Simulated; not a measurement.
**Question.** CaSe (rock salt, Fm-3m) is relaxed with PBEsol (plane waves, PAW). What lattice parameters of the conventional cell result?

**Answer.** a = 5.868 Å.

**Question.** Is it a metal or does it have a gap at this level?

**Answer.** A gap of 1.88 eV, indirect.

Measured, for comparison: gap (eV) 3.85 [indirect; temperature not stated; as given in arXiv:2211.14644] against 1.88; a (Å) 5.916 [room temperature; as given in M J Lucero, T M Henderson, G E Scuseria, Journal of Physics Condensed Matter (2012), arXiv:1111.4515] against 5.868. The calculation is for a static lattice.

The cell was relaxed with PBEsol under the symmetry of its start. Spin–orbit coupling is left out.

Potentials: the later of the program's two PAW sets.
